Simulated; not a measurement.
# BSiN (singlet): PBE, r2SCAN, PBE0, B3LYP, wB97M-V, B2PLYP over vertical spin and charge gaps and displaced geometries, cc-pVDZ, part 2 of 3

Gaussian basis; cc-pVDZ, all electrons in the functionals, frozen cores in the correlation of double hybrids and RPA. Earlier steps stand in the parts before.

## Step 16: PBE0, displaced geometry v2

Contents of in.yaml:

```yaml
crystal:
  periodic: [false, false, false]
  atoms:
    - {symbol: B, position_ang: [0.084376, 0.005225, 1.431728]}
    - {symbol: N, position_ang: [-0.080498, 0.013599, 0.077097]}
    - {symbol: Si, position_ang: [-0.003878, -0.018825, -1.508825]}
basis:
  gaussian: {orbitals: cc-pVDZ}
hamiltonian: {xc: {name: PBE0}}
output: {forces: true, orbitals: {seedname: orbitals}}
```

Launch:

```sh
dft run in.yaml --threads 1 --pin off --events-out ev --progress --plain --max-ram 2393MiB
```

What it wrote, shortened:

```text
Functional definition: PBE0
  name "PBE0"
  cite "Adamo & Barone, J. Chem. Phys. 110, 6158 (1999) doi:10.1063/1.478522"
  cite "Perdew, Burke & Ernzerhof, Phys. Rev. Lett. 77, 3865 (1996) doi:10.1103/PhysRevLett.77.3865"
  parent pbe
[...]
454 factors; integrals over basis functions are off by at most 1.0e-3 eV
[...]
reference -10035.24358082 eV, -368.7883994626 hartree; 13, 13 occupied and 33, 33 virtual orbitals, 454 factors
Total energy: -10035.24358082 eV, -368.7883994626 hartree
Atom 0 at     0.084376     0.005225     1.431728 Å, force     0.074266    -0.001466     0.789218 eV/Å
Atom 1 at    -0.080498     0.013599     0.077097 Å, force    -0.083157     0.010190    -0.219970 eV/Å
Atom 2 at    -0.003878    -0.018825    -1.508825 Å, force     0.008891    -0.008724    -0.569249 eV/Å
Dipole moment:    -0.045859    -0.007376    -1.130323 e Å
```

Wall time 4.1 s (1 thread of Intel Xeon at 2.50GHz, shared host).

From charge 0, singlet: -0.005 eV.

## Step 17: B3LYP, charge 0, singlet

Contents of in.yaml:

```yaml
crystal:
  periodic: [false, false, false]
  atoms:
    - {symbol: B, position_ang: [0.000000, 0.000000, 1.436730]}
    - {symbol: N, position_ang: [0.000000, 0.000000, 0.070506]}
    - {symbol: Si, position_ang: [0.000000, 0.000000, -1.507236]}
basis:
  gaussian: {orbitals: cc-pVDZ}
hamiltonian: {xc: {name: B3LYP}}
```

Launched as before.

What it wrote, shortened:

```text
Functional definition: B3LYP
  name "B3LYP"
  cite "Stephens, Devlin, Chabalowski & Frisch, J. Phys. Chem. 98, 11623 (1994) doi:10.1021/j100096a001"
  cite "Becke, Phys. Rev. A 38, 3098 (1988) doi:10.1103/PhysRevA.38.3098"
  cite "Lee, Yang & Parr, Phys. Rev. B 37, 785 (1988) doi:10.1103/PhysRevB.37.785"
  cite "Vosko, Wilk & Nusair, Can. J. Phys. 58, 1200 (1980) doi:10.1139/p80-159"
[...]
454 factors; integrals over basis functions are off by at most 1.1e-3 eV
[...]
mean field -10042.04227363 eV, -369.0382468153 hartree, gradient 2.2e-5 eV, S^2 0.000000; 0 other end points of the search recorded, 0 dependent functions left out
reference -10042.04246190 eV, -369.0382537341 hartree; 13, 13 occupied and 33, 33 virtual orbitals, 454 factors
Total energy: -10042.04246190 eV, -369.0382537341 hartree
```

It took 4.5 s on 1 thread of Intel Xeon at 2.50GHz, shared host.

## Step 18: B3LYP, charge 0, triplet

in.yaml, as its differences from that of step 17:

```diff
@@ -8,2 +8,3 @@
   gaussian: {orbitals: cc-pVDZ}
+magnetization: {spin_polarized: true, initial_magnetization: 2}
 hamiltonian: {xc: {name: B3LYP}}
```

Launched as before.

What it wrote, shortened:

```text
Functional definition: B3LYP
  name "B3LYP"
  cite "Stephens, Devlin, Chabalowski & Frisch, J. Phys. Chem. 98, 11623 (1994) doi:10.1021/j100096a001"
  cite "Becke, Phys. Rev. A 38, 3098 (1988) doi:10.1103/PhysRevA.38.3098"
  cite "Lee, Yang & Parr, Phys. Rev. B 37, 785 (1988) doi:10.1103/PhysRevB.37.785"
  cite "Vosko, Wilk & Nusair, Can. J. Phys. 58, 1200 (1980) doi:10.1139/p80-159"
[...]
454 factors; integrals over basis functions are off by at most 1.1e-3 eV
[...]
mean field -10040.59222685 eV, -368.9849585787 hartree, gradient 6.0e-5 eV, S^2 2.023907; 1 other end points of the search recorded, 0 dependent functions left out
reference -10040.59241636 eV, -368.9849655434 hartree; 14, 12 occupied and 32, 34 virtual orbitals, 454 factors
Total energy: -10040.59241636 eV, -368.9849655434 hartree
```

It took 8.6 s on 1 thread of Intel Xeon at 2.50GHz, shared host.

From the report: ⟨S²⟩ of the determinant 2.024 (pure triplet: 2.00).

From charge 0, singlet: +1.450 eV.

## Step 19: B3LYP, charge 1, doublet

in.yaml, as its differences from that of step 18:

```diff
@@ -8,3 +8,4 @@
   gaussian: {orbitals: cc-pVDZ}
-magnetization: {spin_polarized: true, initial_magnetization: 2}
+total_charge: 1
+magnetization: {spin_polarized: true, initial_magnetization: 1}
 hamiltonian: {xc: {name: B3LYP}}
```

Launched as before.

What it wrote, shortened:

```text
Functional definition: B3LYP
  name "B3LYP"
  cite "Stephens, Devlin, Chabalowski & Frisch, J. Phys. Chem. 98, 11623 (1994) doi:10.1021/j100096a001"
  cite "Becke, Phys. Rev. A 38, 3098 (1988) doi:10.1103/PhysRevA.38.3098"
  cite "Lee, Yang & Parr, Phys. Rev. B 37, 785 (1988) doi:10.1103/PhysRevB.37.785"
  cite "Vosko, Wilk & Nusair, Can. J. Phys. 58, 1200 (1980) doi:10.1139/p80-159"
[...]
454 factors; integrals over basis functions are off by at most 1.1e-3 eV
[...]
mean field -10033.94896841 eV, -368.7408233341 hartree, gradient 4.1e-5 eV, S^2 0.756945; 0 other end points of the search recorded, 0 dependent functions left out
reference -10033.94916406 eV, -368.7408305240 hartree; 13, 12 occupied and 33, 34 virtual orbitals, 454 factors
Total energy: -10033.94916406 eV, -368.7408305240 hartree
```

It took 7.5 s on 1 thread of Intel Xeon at 2.50GHz, shared host.

From the report: ⟨S²⟩ of the determinant 0.757 (pure doublet: 0.75).

From charge 0, singlet: +8.093 eV.

## Step 20: B3LYP, displaced geometry v1

Contents of in.yaml:

```yaml
crystal:
  periodic: [false, false, false]
  atoms:
    - {symbol: B, position_ang: [-0.015433, -0.009008, 1.458370]}
    - {symbol: N, position_ang: [-0.016266, -0.025151, 0.080993]}
    - {symbol: Si, position_ang: [0.031698, 0.034159, -1.539363]}
basis:
  gaussian: {orbitals: cc-pVDZ}
hamiltonian: {xc: {name: B3LYP}}
```

Same command.

What it wrote, shortened:

```text
Functional definition: B3LYP
  name "B3LYP"
  cite "Stephens, Devlin, Chabalowski & Frisch, J. Phys. Chem. 98, 11623 (1994) doi:10.1021/j100096a001"
  cite "Becke, Phys. Rev. A 38, 3098 (1988) doi:10.1103/PhysRevA.38.3098"
  cite "Lee, Yang & Parr, Phys. Rev. B 37, 785 (1988) doi:10.1103/PhysRevB.37.785"
  cite "Vosko, Wilk & Nusair, Can. J. Phys. 58, 1200 (1980) doi:10.1139/p80-159"
[...]
454 factors; integrals over basis functions are off by at most 1.0e-3 eV
[...]
mean field -10042.05341659 eV, -369.0386563115 hartree, gradient 4.6e-5 eV, S^2 0.000000; 0 other end points of the search recorded, 0 dependent functions left out
reference -10042.05360579 eV, -369.0386632643 hartree; 13, 13 occupied and 33, 33 virtual orbitals, 454 factors
Total energy: -10042.05360579 eV, -369.0386632643 hartree
```

It took 3 s on 1 thread of Intel Xeon at 2.50GHz, shared host.

From charge 0, singlet: -0.011 eV.

## Step 21: B3LYP, displaced geometry v2

Contents of in.yaml:

```yaml
crystal:
  periodic: [false, false, false]
  atoms:
    - {symbol: B, position_ang: [0.084376, 0.005225, 1.431728]}
    - {symbol: N, position_ang: [-0.080498, 0.013599, 0.077097]}
    - {symbol: Si, position_ang: [-0.003878, -0.018825, -1.508825]}
basis:
  gaussian: {orbitals: cc-pVDZ}
hamiltonian: {xc: {name: B3LYP}}
```

Same command.

What it wrote, shortened:

```text
Functional definition: B3LYP
  name "B3LYP"
  cite "Stephens, Devlin, Chabalowski & Frisch, J. Phys. Chem. 98, 11623 (1994) doi:10.1021/j100096a001"
  cite "Becke, Phys. Rev. A 38, 3098 (1988) doi:10.1103/PhysRevA.38.3098"
  cite "Lee, Yang & Parr, Phys. Rev. B 37, 785 (1988) doi:10.1103/PhysRevB.37.785"
  cite "Vosko, Wilk & Nusair, Can. J. Phys. 58, 1200 (1980) doi:10.1139/p80-159"
[...]
454 factors; integrals over basis functions are off by at most 1.0e-3 eV
[...]
mean field -10042.04707551 eV, -369.0384232811 hartree, gradient 8.5e-5 eV, S^2 0.000000; 0 other end points of the search recorded, 0 dependent functions left out
reference -10042.04726528 eV, -369.0384302551 hartree; 13, 13 occupied and 33, 33 virtual orbitals, 454 factors
Total energy: -10042.04726528 eV, -369.0384302551 hartree
```

Run time: 4.3 s. Hardware: 1 thread of Intel Xeon at 2.50GHz, shared host.

From charge 0, singlet: -0.005 eV.

## Step 22: wB97M-V, charge 0, singlet

Contents of in.yaml:

```yaml
crystal:
  periodic: [false, false, false]
  atoms:
    - {symbol: B, position_ang: [0.000000, 0.000000, 1.436730]}
    - {symbol: N, position_ang: [0.000000, 0.000000, 0.070506]}
    - {symbol: Si, position_ang: [0.000000, 0.000000, -1.507236]}
basis:
  gaussian: {orbitals: cc-pVDZ}
hamiltonian: {xc: {name: wB97M-V}}
output: {orbitals: {seedname: orbitals}}
```

The command is unchanged.

What it wrote, shortened:

```text
Functional definition: wB97M-V
  name "wB97M-V"
  cite "Mardirossian & Head-Gordon, J. Chem. Phys. 144, 214110 (2016) doi:10.1063/1.4952647"
  cite "Becke, J. Chem. Phys. 107, 8554 (1997) doi:10.1063/1.475007"
  cite "Vydrov & Van Voorhis, J. Chem. Phys. 133, 244103 (2010) doi:10.1063/1.3521275"
  # Of w^i u^j: cxij and so on, Table III.
[...]
  gx(w, u) = 1 - cx + cx01*u + cx10*w
[...]
454 factors; integrals over basis functions are off by at most 1.1e-3 eV
139 factors; integrals over basis functions are off by at most 1.3e-5 eV
[...]
mean field -10040.65289263 eV, -368.9871880051 hartree, gradient 3.5e-5 eV, S^2 0.000000; 0 other end points of the search recorded, 0 dependent functions left out
reference -10040.65292568 eV, -368.9871892199 hartree; 13, 13 occupied and 33, 33 virtual orbitals, 454 factors
Total energy: -10040.65292568 eV, -368.9871892199 hartree
```

Wall time 12 s (1 thread of Intel Xeon at 2.50GHz, shared host).

## Step 23: wB97M-V, charge 0, triplet

in.yaml, as its differences from that of step 22:

```diff
@@ -8,3 +8,4 @@
   gaussian: {orbitals: cc-pVDZ}
+magnetization: {spin_polarized: true, initial_magnetization: 2}
 hamiltonian: {xc: {name: wB97M-V}}
-output: {orbitals: {seedname: orbitals}}
+output: {forces: true, orbitals: {seedname: orbitals}}
```

Same command.

What it wrote:

```text
Functional definition: wB97M-V
  name "wB97M-V"
  cite "Mardirossian & Head-Gordon, J. Chem. Phys. 144, 214110 (2016) doi:10.1063/1.4952647"
  cite "Becke, J. Chem. Phys. 107, 8554 (1997) doi:10.1063/1.475007"
  cite "Vydrov & Van Voorhis, J. Chem. Phys. 133, 244103 (2010) doi:10.1063/1.3521275"
  # Of w^i u^j: cxij and so on, Table III.
  parameter omega = 0.3/bohr
  parameter cx = 0.15
  parameter cx01 = 1.007
  parameter cx10 = 0.259
  parameter css00 = 0.443
  parameter css04 = -1.437
  parameter css10 = -4.535
  parameter css20 = -3.390
  parameter css43 = 4.278
  parameter cos00 = 1.000
  parameter cos10 = 1.358
  parameter cos20 = 2.924
  parameter cos21 = -8.812
  parameter cos60 = -1.390
  parameter cos61 = 9.142
  parameter b = 6.0
  parameter c = 0.01
  gx(w, u) = 1 - cx + cx01*u + cx10*w
  gss(w, u) = css00 + css04*u^4 + css10*w + css20*w^2 + css43*w^4*u^3
  gos(w, u) = cos00 + cos10*w + (cos20 + cos21*u)*w^2 + (cos60 + cos61*u)*w^6
  exchange = spin_sum(e_x_unif_sr(omega)*gx(b97_w, b97_u_x)) + cx*exact_x_sr(omega) + exact_x_lr(omega)
  correlation = spin_sum(e_c_pw_mod_same_spin*gss(b97_w, b97_u_same))
      + integral(e_c_pw_mod_opposite_spin*gos(b97_w_opposite, b97_u_opposite)) + vv10(b, c)
454 factors; integrals over basis functions are off by at most 1.1e-3 eV
139 factors; integrals over basis functions are off by at most 1.3e-5 eV
mean field evaluation 1: about -10033.0234 eV, gradient 3.5e1 eV
mean field evaluation 2: about -10027.6151 eV, gradient 4.9e1 eV
mean field evaluation 4: about -10038.6177 eV, gradient 2.0e0 eV
mean field evaluation 8: about -10038.8057 eV, gradient 2.5e-1 eV
mean field evaluation 16: about -10038.8090 eV, gradient 3.1e-4 eV
mean field -10038.80895629 eV, -368.9194245946 hartree, gradient 6.0e-5 eV, S^2 2.028969; 0 other end points of the search recorded, 0 dependent functions left out
the calculation of the forces begins
reference -10038.80898758 eV, -368.9194257443 hartree; 14, 12 occupied and 32, 34 virtual orbitals, 454 factors
Total energy: -10038.80898758 eV, -368.9194257443 hartree
Atom 0 at     0.000000     0.000000     1.436730 Å, force    -0.000000    -0.000000    -3.420803 eV/Å
Atom 1 at     0.000000     0.000000     0.070506 Å, force     0.000000     0.000000     7.137677 eV/Å
Atom 2 at     0.000000     0.000000    -1.507236 Å, force     0.000000     0.000000    -3.716874 eV/Å
Dipole moment:    -0.000000    -0.000000     0.154716 e Å
```

Run time: 15 s. Hardware: 1 thread of Intel Xeon at 2.50GHz, shared host.

From the report: ⟨S²⟩ of the determinant 2.029 (pure triplet: 2.00).

From charge 0, singlet: +1.844 eV.

## Step 24: wB97M-V, charge 1, doublet

in.yaml, as its differences from that of step 23:

```diff
@@ -8,3 +8,4 @@
   gaussian: {orbitals: cc-pVDZ}
-magnetization: {spin_polarized: true, initial_magnetization: 2}
+total_charge: 1
+magnetization: {spin_polarized: true, initial_magnetization: 1}
 hamiltonian: {xc: {name: wB97M-V}}
```

The command is unchanged.

What it wrote:

```text
Functional definition: wB97M-V
  name "wB97M-V"
  cite "Mardirossian & Head-Gordon, J. Chem. Phys. 144, 214110 (2016) doi:10.1063/1.4952647"
  cite "Becke, J. Chem. Phys. 107, 8554 (1997) doi:10.1063/1.475007"
  cite "Vydrov & Van Voorhis, J. Chem. Phys. 133, 244103 (2010) doi:10.1063/1.3521275"
  # Of w^i u^j: cxij and so on, Table III.
  parameter omega = 0.3/bohr
  parameter cx = 0.15
  parameter cx01 = 1.007
  parameter cx10 = 0.259
  parameter css00 = 0.443
  parameter css04 = -1.437
  parameter css10 = -4.535
  parameter css20 = -3.390
  parameter css43 = 4.278
  parameter cos00 = 1.000
  parameter cos10 = 1.358
  parameter cos20 = 2.924
  parameter cos21 = -8.812
  parameter cos60 = -1.390
  parameter cos61 = 9.142
  parameter b = 6.0
  parameter c = 0.01
  gx(w, u) = 1 - cx + cx01*u + cx10*w
  gss(w, u) = css00 + css04*u^4 + css10*w + css20*w^2 + css43*w^4*u^3
  gos(w, u) = cos00 + cos10*w + (cos20 + cos21*u)*w^2 + (cos60 + cos61*u)*w^6
  exchange = spin_sum(e_x_unif_sr(omega)*gx(b97_w, b97_u_x)) + cx*exact_x_sr(omega) + exact_x_lr(omega)
  correlation = spin_sum(e_c_pw_mod_same_spin*gss(b97_w, b97_u_same))
      + integral(e_c_pw_mod_opposite_spin*gos(b97_w_opposite, b97_u_opposite)) + vv10(b, c)
454 factors; integrals over basis functions are off by at most 1.1e-3 eV
139 factors; integrals over basis functions are off by at most 1.3e-5 eV
mean field evaluation 1: about -10015.7902 eV, gradient 6.2e1 eV
mean field evaluation 2: about -9998.5095 eV, gradient 8.0e1 eV
mean field evaluation 4: about -10032.4473 eV, gradient 1.1e0 eV
mean field evaluation 8: about -10032.5198 eV, gradient 7.3e-2 eV
mean field evaluation 16: about -10032.5200 eV, gradient 2.5e-4 eV
mean field -10032.52001480 eV, -368.6883102575 hartree, gradient 7.8e-5 eV, S^2 0.757842; 0 other end points of the search recorded, 0 dependent functions left out
the calculation of the forces begins
reference -10032.52005030 eV, -368.6883115622 hartree; 13, 12 occupied and 33, 34 virtual orbitals, 454 factors
Total energy: -10032.52005030 eV, -368.6883115622 hartree
Atom 0 at     0.000000     0.000000     1.436730 Å, force     0.000000    -0.000000    -3.713360 eV/Å
Atom 1 at     0.000000     0.000000     0.070506 Å, force    -0.000000     0.000000     6.774224 eV/Å
Atom 2 at     0.000000     0.000000    -1.507236 Å, force     0.000000     0.000000    -3.060865 eV/Å
Dipole moment:    -0.000000    -0.000000     0.272605 e Å
```

Run time: 21 s. Hardware: 1 thread of Intel Xeon at 2.50GHz, shared host.

From the report: ⟨S²⟩ of the determinant 0.758 (pure doublet: 0.75).

From charge 0, singlet: +8.133 eV.

## Step 25: wB97M-V, displaced geometry v1

Contents of in.yaml:

```yaml
crystal:
  periodic: [false, false, false]
  atoms:
    - {symbol: B, position_ang: [-0.015433, -0.009008, 1.458370]}
    - {symbol: N, position_ang: [-0.016266, -0.025151, 0.080993]}
    - {symbol: Si, position_ang: [0.031698, 0.034159, -1.539363]}
basis:
  gaussian: {orbitals: cc-pVDZ}
hamiltonian: {xc: {name: wB97M-V}}
output: {orbitals: {seedname: orbitals}}
```

Launched as before.

What it wrote, shortened:

```text
Functional definition: wB97M-V
  name "wB97M-V"
  cite "Mardirossian & Head-Gordon, J. Chem. Phys. 144, 214110 (2016) doi:10.1063/1.4952647"
  cite "Becke, J. Chem. Phys. 107, 8554 (1997) doi:10.1063/1.475007"
  cite "Vydrov & Van Voorhis, J. Chem. Phys. 133, 244103 (2010) doi:10.1063/1.3521275"
  # Of w^i u^j: cxij and so on, Table III.
[...]
  gx(w, u) = 1 - cx + cx01*u + cx10*w
[...]
454 factors; integrals over basis functions are off by at most 1.0e-3 eV
139 factors; integrals over basis functions are off by at most 1.4e-5 eV
[...]
mean field -10040.64538382 eV, -368.9869120615 hartree, gradient 6.3e-5 eV, S^2 0.000000; 0 other end points of the search recorded, 0 dependent functions left out
reference -10040.64541700 eV, -368.9869132809 hartree; 13, 13 occupied and 33, 33 virtual orbitals, 454 factors
Total energy: -10040.64541700 eV, -368.9869132809 hartree
```

It took 12 s on 1 thread of Intel Xeon at 2.50GHz, shared host.

From charge 0, singlet: +0.008 eV.

## Step 26: wB97M-V, displaced geometry v2

Contents of in.yaml:

```yaml
crystal:
  periodic: [false, false, false]
  atoms:
    - {symbol: B, position_ang: [0.084376, 0.005225, 1.431728]}
    - {symbol: N, position_ang: [-0.080498, 0.013599, 0.077097]}
    - {symbol: Si, position_ang: [-0.003878, -0.018825, -1.508825]}
basis:
  gaussian: {orbitals: cc-pVDZ}
hamiltonian: {xc: {name: wB97M-V}}
output: {forces: true, orbitals: {seedname: orbitals}}
```

The command is unchanged.

What it wrote, shortened:

```text
Functional definition: wB97M-V
  name "wB97M-V"
  cite "Mardirossian & Head-Gordon, J. Chem. Phys. 144, 214110 (2016) doi:10.1063/1.4952647"
  cite "Becke, J. Chem. Phys. 107, 8554 (1997) doi:10.1063/1.475007"
  cite "Vydrov & Van Voorhis, J. Chem. Phys. 133, 244103 (2010) doi:10.1063/1.3521275"
  # Of w^i u^j: cxij and so on, Table III.
[...]
  gx(w, u) = 1 - cx + cx01*u + cx10*w
[...]
reference -10040.65319794 eV, -368.9871992252 hartree; 13, 13 occupied and 33, 33 virtual orbitals, 454 factors
Total energy: -10040.65319794 eV, -368.9871992252 hartree
Atom 0 at     0.084376     0.005225     1.431728 Å, force     0.057413     0.000958     0.772520 eV/Å
Atom 1 at    -0.080498     0.013599     0.077097 Å, force    -0.041490     0.000641    -0.454761 eV/Å
Atom 2 at    -0.003878    -0.018825    -1.508825 Å, force    -0.015923    -0.001599    -0.317759 eV/Å
Dipole moment:    -0.038151    -0.008884    -1.153701 e Å
```

Run time: 11 s. Hardware: 1 thread of Intel Xeon at 2.50GHz, shared host.

From charge 0, singlet: 0.000 eV.

## Step 27: B2PLYP, charge 0, singlet

Contents of in.yaml:

```yaml
crystal:
  periodic: [false, false, false]
  atoms:
    - {symbol: B, position_ang: [0.000000, 0.000000, 1.436730]}
    - {symbol: N, position_ang: [0.000000, 0.000000, 0.070506]}
    - {symbol: Si, position_ang: [0.000000, 0.000000, -1.507236]}
basis:
  gaussian: {orbitals: cc-pVDZ}
hamiltonian: {xc: {name: B2PLYP}}
correlation: {electrons: outside_noble_gas}
```

Launched as before.

What it wrote, shortened:

```text
Functional definition: B2PLYP
  name "B2PLYP"
  cite "Grimme, J. Chem. Phys. 124, 034108 (2006) doi:10.1063/1.2148954"
  cite "Becke, Phys. Rev. A 38, 3098 (1988) doi:10.1103/PhysRevA.38.3098"
  cite "Lee, Yang & Parr, Phys. Rev. B 37, 785 (1988) doi:10.1103/PhysRevB.37.785"
[...]
454 factors; integrals over basis functions are off by at most 1.1e-3 eV
[...]
mean field -10033.31171769 eV, -368.7174048022 hartree, gradient 2.0e-6 eV, S^2 0.000000; 0 other end points of the search recorded, 0 dependent functions left out
7 core orbitals not correlated: weight in the atoms' cores, before any rotation towards them, 1.000 or more for the frozen orbitals, at most 0.000 for the correlated occupied ones
reference -10033.31183699 eV, -368.7174091864 hartree; 6, 6 occupied and 33, 33 virtual orbitals, 454 factors
second order -10.14562169 eV of doubles, -0.00000000 eV of singles
Total energy: -10036.05115485 eV, -368.8180772609 hartree
```

Wall time 7.1 s (1 thread of Intel Xeon at 2.50GHz, shared host).

## Step 28: B2PLYP, charge 0, triplet

in.yaml, as its differences from that of step 27:

```diff
@@ -8,2 +8,3 @@
   gaussian: {orbitals: cc-pVDZ}
+magnetization: {spin_polarized: true, initial_magnetization: 2}
 hamiltonian: {xc: {name: B2PLYP}}
```

The command is unchanged.

What it wrote, shortened:

```text
Functional definition: B2PLYP
  name "B2PLYP"
  cite "Grimme, J. Chem. Phys. 124, 034108 (2006) doi:10.1063/1.2148954"
  cite "Becke, Phys. Rev. A 38, 3098 (1988) doi:10.1103/PhysRevA.38.3098"
  cite "Lee, Yang & Parr, Phys. Rev. B 37, 785 (1988) doi:10.1103/PhysRevB.37.785"
[...]
454 factors; integrals over basis functions are off by at most 1.1e-3 eV
[...]
mean field -10031.94686352 eV, -368.6672473364 hartree, gradient 3.3e-6 eV, S^2 2.061154; 3 other end points of the search recorded, 0 dependent functions left out
7 core orbitals not correlated: weight in the atoms' cores, before any rotation towards them, 1.000 or more for the frozen orbitals, at most 0.000 for the correlated occupied ones
reference -10031.94698341 eV, -368.6672517423 hartree; 7, 5 occupied and 32, 34 virtual orbitals, 454 factors
second order -9.50927123 eV of doubles, -0.00000000 eV of singles
Total energy: -10034.51448664 eV, -368.7616057457 hartree
```

Run time: 16 s. Hardware: 1 thread of Intel Xeon at 2.50GHz, shared host.

From the report: ⟨S²⟩ of the determinant 2.061 (pure triplet: 2.00).

From charge 0, singlet: +1.537 eV.

## Step 29: B2PLYP, charge 1, doublet

in.yaml, as its differences from that of step 28:

```diff
@@ -8,3 +8,4 @@
   gaussian: {orbitals: cc-pVDZ}
-magnetization: {spin_polarized: true, initial_magnetization: 2}
+total_charge: 1
+magnetization: {spin_polarized: true, initial_magnetization: 1}
 hamiltonian: {xc: {name: B2PLYP}}
```

Same command.

What it wrote, shortened:

```text
Functional definition: B2PLYP
  name "B2PLYP"
  cite "Grimme, J. Chem. Phys. 124, 034108 (2006) doi:10.1063/1.2148954"
  cite "Becke, Phys. Rev. A 38, 3098 (1988) doi:10.1103/PhysRevA.38.3098"
  cite "Lee, Yang & Parr, Phys. Rev. B 37, 785 (1988) doi:10.1103/PhysRevB.37.785"
[...]
454 factors; integrals over basis functions are off by at most 1.1e-3 eV
[...]
mean field -10025.66017416 eV, -368.4362157637 hartree, gradient 7.0e-6 eV, S^2 0.758810; 0 other end points of the search recorded, 0 dependent functions left out
7 core orbitals not correlated: weight in the atoms' cores, before any rotation towards them, 1.000 or more for the frozen orbitals, at most 0.000 for the correlated occupied ones
reference -10025.66029847 eV, -368.4362203322 hartree; 6, 5 occupied and 33, 34 virtual orbitals, 454 factors
second order -9.02704396 eV of doubles, -0.00000000 eV of singles
Total energy: -10028.09760034 eV, -368.5257895238 hartree
```

It took 9.1 s on 1 thread of Intel Xeon at 2.50GHz, shared host.

From the report: ⟨S²⟩ of the determinant 0.759 (pure doublet: 0.75).

From charge 0, singlet: +7.954 eV.

(Part 2 of 3 ends here.)
